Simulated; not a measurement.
# The aluminium atom (doublet): density functionals in cc-pV(Q+d)Z

What do functionals of several rungs give for the aluminium atom (doublet)?

The runs use an electronic-structure code, Gaussian basis; cc-pV(Q+d)Z, all electrons in the functionals, frozen cores in the correlation of double hybrids and RPA.

To be run: SPW92, PBE, BLYP, revPBE, r2SCAN, B97M-V, PBE0, B3LYP, r2SCANh, r2SCAN0, BHLYP, CAM-B3LYP, wB97X-V, wB97M-V, HSE06, B2PLYP, PBE-QIDH, RPA-PBE.

### Step 1. The atom

A free atom, in its lowest state of this spin that the program finds.

1 atom, charge 0, spin multiplicity 2.

No dispersion term is added; B97M-V, wB97X-V, wB97M-V hold VV10 nonlocal correlation. B3LYP takes the VWN-RPA correlation. HSE06 is the plane-wave form.

### Step 2. SPW92 (unrestricted)

Input file in.yaml:

```yaml
crystal:
  periodic: [false, false, false]
  atoms:
    - {symbol: Al, position_ang: [0.000000, 0.000000, 0.000000]}
basis:
  gaussian: {orbitals: "cc-pV(Q+d)Z.json"}
magnetization: {spin_polarized: true, initial_magnetization: 1}
hamiltonian: {xc: {name: SPW92}}
```

Launch:

```sh
> dft run in.yaml --threads 1 --pin off --events-out ev --progress --plain --max-ram 2393MiB
```

What it wrote:

```text
Functional definition: SPW92
  name "SPW92"
  cite "Dirac, Proc. Camb. Phil. Soc. 26, 376 (1930) doi:10.1017/S0305004100016108"
  cite "Slater, Phys. Rev. 81, 385 (1951) doi:10.1103/PhysRev.81.385"
  cite "Perdew & Wang, Phys. Rev. B 45, 13244 (1992) doi:10.1103/PhysRevB.45.13244"
  exchange = slater_x
  correlation = pw_c
342 factors; their error is unknown
mean field evaluation 1: about -6566.3976 eV, gradient 2.4e0 eV
mean field evaluation 2: about -6566.4486 eV, gradient 6.2e-1 eV
mean field evaluation 4: about -6566.4539 eV, gradient 1.8e-2 eV
mean field evaluation 8: about -6566.4493 eV, gradient 1.5e-4 eV
mean field evaluation 16: about -6566.4493 eV, gradient 5.8e-5 eV
mean field evaluation 32: about -6566.4493 eV, gradient 2.0e-5 eV
a density is far from that of the atoms, so the factors are made again for it
408 factors; integrals over basis functions are off by at most 1.2e-4 eV
mean field evaluation 64: about -6566.4493 eV, gradient 5.2e-2 eV
mean field -6566.44933795 eV, -241.3125622705 hartree, gradient 1.4e-5 eV, S^2 0.751752; 2 other end points of the search recorded, 0 dependent functions left out
reference -6566.44936239 eV, -241.3125631686 hartree; 7, 6 occupied and 57, 58 virtual orbitals, 408 factors
Total energy: -6566.44936239 eV, -241.3125631686 hartree
```

Wall time 0.93 s (1 thread of Intel Xeon 6975P-C, shared host).

From the report: ⟨S²⟩ of the determinant 0.752 (pure doublet: 0.75).

### Step 3. PBE (unrestricted)

in.yaml: that of step 2 with these lines changed.

```diff
@@ -7,2 +7,3 @@
 magnetization: {spin_polarized: true, initial_magnetization: 1}
-hamiltonian: {xc: {name: SPW92}}
+hamiltonian: {xc: {name: PBE}}
+output: {orbitals: {seedname: orbitals}}
```

Same command.

What it wrote (excerpt; [...] marks lines left out):

```text
Functional definition: PBE
  name "PBE"
  cite "Perdew, Burke & Ernzerhof, Phys. Rev. Lett. 77, 3865 (1996) doi:10.1103/PhysRevLett.77.3865"
  parent pbe
[...]
342 factors; their error is unknown
[...]
a density is far from that of the atoms, so the factors are made again for it
408 factors; integrals over basis functions are off by at most 1.2e-4 eV
[...]
mean field -6591.50327992 eV, -242.2332776556 hartree, gradient 2.4e-5 eV, S^2 0.755386; 0 other end points of the search recorded, 0 dependent functions left out
reference -6591.50331050 eV, -242.2332787794 hartree; 7, 6 occupied and 57, 58 virtual orbitals, 408 factors
Total energy: -6591.50331050 eV, -242.2332787794 hartree
```

Run time: 0.87 s. Hardware: 1 thread of Intel Xeon 6975P-C, shared host.

From the report: ⟨S²⟩ of the determinant 0.755 (pure doublet: 0.75).

### Step 4. BLYP (unrestricted)

in.yaml: that of step 3 with these lines changed.

```diff
@@ -7,3 +7,2 @@
 magnetization: {spin_polarized: true, initial_magnetization: 1}
-hamiltonian: {xc: {name: PBE}}
-output: {orbitals: {seedname: orbitals}}
+hamiltonian: {xc: {name: BLYP}}
```

The command is unchanged.

What it wrote (excerpt; [...] marks lines left out):

```text
Functional definition: BLYP
  name "BLYP"
  cite "Becke, Phys. Rev. A 38, 3098 (1988) doi:10.1103/PhysRevA.38.3098"
  cite "Lee, Yang & Parr, Phys. Rev. B 37, 785 (1988) doi:10.1103/PhysRevB.37.785"
[...]
342 factors; their error is unknown
[...]
a density is far from that of the atoms, so the factors are made again for it
408 factors; integrals over basis functions are off by at most 1.2e-4 eV
[...]
mean field -6595.50487446 eV, -242.3803335425 hartree, gradient 1.8e-5 eV, S^2 0.753934; 4 other end points of the search recorded, 0 dependent functions left out
reference -6595.50507813 eV, -242.3803410273 hartree; 7, 6 occupied and 57, 58 virtual orbitals, 408 factors
Total energy: -6595.50507813 eV, -242.3803410273 hartree
```

It took 2.1 s on 1 thread of Intel Xeon 6975P-C, shared host.

From the report: ⟨S²⟩ of the determinant 0.754 (pure doublet: 0.75).

### Step 5. revPBE (unrestricted)

in.yaml: that of step 4 with these lines changed.

```diff
@@ -7,2 +7,2 @@
 magnetization: {spin_polarized: true, initial_magnetization: 1}
-hamiltonian: {xc: {name: BLYP}}
+hamiltonian: {xc: {name: revPBE}}
```

Same command.

What it wrote (excerpt; [...] marks lines left out):

```text
Functional definition: revPBE
  name "revPBE"
  cite "Zhang & Yang, Phys. Rev. Lett. 80, 890 (1998) doi:10.1103/PhysRevLett.80.890"
  cite "Perdew, Burke & Ernzerhof, Phys. Rev. Lett. 77, 3865 (1996) doi:10.1103/PhysRevLett.77.3865"
[...]
342 factors; their error is unknown
[...]
a density is far from that of the atoms, so the factors are made again for it
408 factors; integrals over basis functions are off by at most 1.2e-4 eV
[...]
mean field -6593.85965418 eV, -242.3198728124 hartree, gradient 8.4e-6 eV, S^2 0.756391; 0 other end points of the search recorded, 0 dependent functions left out
reference -6593.85969229 eV, -242.3198742132 hartree; 7, 6 occupied and 57, 58 virtual orbitals, 408 factors
Total energy: -6593.85969229 eV, -242.3198742132 hartree
```

It took 0.84 s on 1 thread of Intel Xeon 6975P-C, shared host.

From the report: ⟨S²⟩ of the determinant 0.756 (pure doublet: 0.75).

### Step 6. r2SCAN (unrestricted)

in.yaml: that of step 5 with these lines changed.

```diff
@@ -7,2 +7,2 @@
 magnetization: {spin_polarized: true, initial_magnetization: 1}
-hamiltonian: {xc: {name: revPBE}}
+hamiltonian: {xc: {name: r2SCAN}}
```

Launched as before.

What it wrote (excerpt; [...] marks lines left out):

```text
Functional definition: r2SCAN
  name "r2SCAN"
  cite "Furness, Kaplan, Ning, Perdew & Sun, J. Phys. Chem. Lett. 11, 8208 (2020) doi:10.1021/acs.jpclett.0c02405"
  cite "Furness, Kaplan, Ning, Perdew & Sun, J. Phys. Chem. Lett. 11, 9248 (2020) doi:10.1021/acs.jpclett.0c03077"
  parent r2scan
[...]
342 factors; their error is unknown
[...]
a density is far from that of the atoms, so the factors are made again for it
408 factors; integrals over basis functions are off by at most 1.2e-4 eV
[...]
mean field -6594.30770868 eV, -242.3363385117 hartree, gradient 8.6e-6 eV, S^2 0.762626; 4 other end points of the search recorded, 0 dependent functions left out
reference -6594.30772629 eV, -242.3363391589 hartree; 7, 6 occupied and 57, 58 virtual orbitals, 408 factors
Total energy: -6594.30772629 eV, -242.3363391589 hartree
```

It took 6 s on 1 thread of Intel Xeon 6975P-C, shared host.

From the report: ⟨S²⟩ of the determinant 0.763 (pure doublet: 0.75).

### Step 7. B97M-V (unrestricted)

in.yaml: that of step 6 with these lines changed.

```diff
@@ -7,2 +7,2 @@
 magnetization: {spin_polarized: true, initial_magnetization: 1}
-hamiltonian: {xc: {name: r2SCAN}}
+hamiltonian: {xc: {name: B97M-V}}
```

Launched as before.

What it wrote (excerpt; [...] marks lines left out):

```text
Functional definition: B97M-V
  name "B97M-V"
  cite "Mardirossian & Head-Gordon, J. Chem. Phys. 142, 074111 (2015) doi:10.1063/1.4907719"
  cite "Becke, J. Chem. Phys. 107, 8554 (1997) doi:10.1063/1.475007"
  cite "Vydrov & Van Voorhis, J. Chem. Phys. 133, 244103 (2010) doi:10.1063/1.3521275"
  # Of w^i u^j: cxij and so on, Table III.
[...]
  gx(w, u) = cx00 + cx01*u + cx02*u^2 + (cx10 + cx11*u)*w
  gss(w, u) = css00 + css02*u^2 + css10*w + (css32*w^3 + css42*w^4)*u^2
  gos(w, u) = cos00 + cos01*u + cos03*u^3 + cos10*w + cos32*w^3*u^2
[...]
      + integral(e_c_pw_mod_opposite_spin*gos(b97_w_opposite, b97_u_opposite)) + vv10(b, c)
342 factors; their error is unknown
[...]
mean field -6593.44087163 eV, -242.3044828376 hartree, gradient 3.5e-5 eV, S^2 0.753232; 3 other end points of the search recorded, 0 dependent functions left out
reference -6593.44091509 eV, -242.3044844347 hartree; 7, 6 occupied and 57, 58 virtual orbitals, 342 factors
Total energy: -6593.44091509 eV, -242.3044844347 hartree
```

Run time: 3.5 s. Hardware: 1 thread of Intel Xeon 6975P-C, shared host.

From the report: ⟨S²⟩ of the determinant 0.753 (pure doublet: 0.75).

### Step 8. PBE0 (unrestricted)

in.yaml: that of step 7 with these lines changed.

```diff
@@ -7,2 +7,3 @@
 magnetization: {spin_polarized: true, initial_magnetization: 1}
-hamiltonian: {xc: {name: B97M-V}}
+hamiltonian: {xc: {name: PBE0}}
+output: {orbitals: {seedname: orbitals}}
```

The command is unchanged.

What it wrote:

```text
Functional definition: PBE0
  name "PBE0"
  cite "Adamo & Barone, J. Chem. Phys. 110, 6158 (1999) doi:10.1063/1.478522"
  cite "Perdew, Burke & Ernzerhof, Phys. Rev. Lett. 77, 3865 (1996) doi:10.1103/PhysRevLett.77.3865"
  parent pbe
  parameter a = 0.25
  parameter kappa = 0.804
  parameter beta = 0.06672455060314922
  exchange = (1 - a)*pbe_x(kappa = kappa, mu = beta*pi^2/3) + a*exact_x
  correlation = pbe_c(beta = beta)
374 factors; their error is unknown
mean field evaluation 1: about -6591.9996 eV, gradient 1.9e0 eV
mean field evaluation 2: about -6592.0509 eV, gradient 4.5e-1 eV
mean field evaluation 4: about -6592.0550 eV, gradient 2.6e-2 eV
mean field evaluation 8: about -6592.0883 eV, gradient 8.0e-4 eV
mean field -6592.08827366 eV, -242.2547757790 hartree, gradient 3.2e-6 eV, S^2 0.757344; 0 other end points of the search recorded, 0 dependent functions left out
reference -6592.08829674 eV, -242.2547766273 hartree; 7, 6 occupied and 57, 58 virtual orbitals, 374 factors
Total energy: -6592.08829674 eV, -242.2547766273 hartree
```

It took 0.33 s on 1 thread of Intel Xeon 6975P-C, shared host.

From the report: ⟨S²⟩ of the determinant 0.757 (pure doublet: 0.75).

### Step 9. B3LYP (unrestricted)

in.yaml: that of step 8 with these lines changed.

```diff
@@ -7,3 +7,2 @@
 magnetization: {spin_polarized: true, initial_magnetization: 1}
-hamiltonian: {xc: {name: PBE0}}
-output: {orbitals: {seedname: orbitals}}
+hamiltonian: {xc: {name: B3LYP}}
```

The command is unchanged.

What it wrote (excerpt; [...] marks lines left out):

```text
Functional definition: B3LYP
  name "B3LYP"
  cite "Stephens, Devlin, Chabalowski & Frisch, J. Phys. Chem. 98, 11623 (1994) doi:10.1021/j100096a001"
  cite "Becke, Phys. Rev. A 38, 3098 (1988) doi:10.1103/PhysRevA.38.3098"
  cite "Lee, Yang & Parr, Phys. Rev. B 37, 785 (1988) doi:10.1103/PhysRevB.37.785"
  cite "Vosko, Wilk & Nusair, Can. J. Phys. 58, 1200 (1980) doi:10.1139/p80-159"
[...]
369 factors; their error is unknown
[...]
a density is far from that of the atoms, so the factors are made again for it
408 factors; integrals over basis functions are off by at most 1.2e-4 eV
mean field -6595.85756388 eV, -242.3932946396 hartree, gradient 1.2e-5 eV, S^2 0.754925; 0 other end points of the search recorded, 0 dependent functions left out
reference -6595.85771703 eV, -242.3933002680 hartree; 7, 6 occupied and 57, 58 virtual orbitals, 408 factors
Total energy: -6595.85771703 eV, -242.3933002680 hartree
```

Wall time 0.96 s (1 thread of Intel Xeon 6975P-C, shared host).

From the report: ⟨S²⟩ of the determinant 0.755 (pure doublet: 0.75).

### Step 10. r2SCANh (unrestricted)

in.yaml: that of step 9 with these lines changed.

```diff
@@ -7,2 +7,2 @@
 magnetization: {spin_polarized: true, initial_magnetization: 1}
-hamiltonian: {xc: {name: B3LYP}}
+hamiltonian: {xc: {name: r2SCANh}}
```

The command is unchanged.

What it wrote (excerpt; [...] marks lines left out):

```text
Functional definition: r2SCANh
  name "r2SCANh"
  cite "Bursch, Neugebauer, Ehlert & Grimme, J. Chem. Phys. 156, 134105 (2022) doi:10.1063/5.0086040"
  cite "Furness, Kaplan, Ning, Perdew & Sun, J. Phys. Chem. Lett. 11, 8208 (2020) doi:10.1021/acs.jpclett.0c02405"
  cite "Furness, Kaplan, Ning, Perdew & Sun, J. Phys. Chem. Lett. 11, 9248 (2020) doi:10.1021/acs.jpclett.0c03077"
  parent r2scan
[...]
342 factors; their error is unknown
[...]
mean field -6594.28091480 eV, -242.3353538548 hartree, gradient 2.9e-5 eV, S^2 0.762735; 2 other end points of the search recorded, 0 dependent functions left out
reference -6594.28093081 eV, -242.3353544430 hartree; 7, 6 occupied and 57, 58 virtual orbitals, 342 factors
Total energy: -6594.28093081 eV, -242.3353544430 hartree
```

Wall time 1.6 s (1 thread of Intel Xeon 6975P-C, shared host).

From the report: ⟨S²⟩ of the determinant 0.763 (pure doublet: 0.75).

### Step 11. r2SCAN0 (unrestricted)

in.yaml: that of step 10 with these lines changed.

```diff
@@ -7,2 +7,2 @@
 magnetization: {spin_polarized: true, initial_magnetization: 1}
-hamiltonian: {xc: {name: r2SCANh}}
+hamiltonian: {xc: {name: r2SCAN0}}
```

The command is unchanged.

What it wrote (excerpt; [...] marks lines left out):

```text
Functional definition: r2SCAN0
  name "r2SCAN0"
  cite "Bursch, Neugebauer, Ehlert & Grimme, J. Chem. Phys. 156, 134105 (2022) doi:10.1063/5.0086040"
  cite "Furness, Kaplan, Ning, Perdew & Sun, J. Phys. Chem. Lett. 11, 8208 (2020) doi:10.1021/acs.jpclett.0c02405"
  cite "Furness, Kaplan, Ning, Perdew & Sun, J. Phys. Chem. Lett. 11, 9248 (2020) doi:10.1021/acs.jpclett.0c03077"
  parent r2scan
[...]
374 factors; their error is unknown
[...]
mean field -6594.24375007 eV, -242.3339880761 hartree, gradient 5.1e-5 eV, S^2 0.762910; 0 other end points of the search recorded, 0 dependent functions left out
reference -6594.24376364 eV, -242.3339885747 hartree; 7, 6 occupied and 57, 58 virtual orbitals, 374 factors
Total energy: -6594.24376364 eV, -242.3339885747 hartree
```

Wall time 1.2 s (1 thread of Intel Xeon 6975P-C, shared host).

From the report: ⟨S²⟩ of the determinant 0.763 (pure doublet: 0.75).

[end of part 1 of 2]
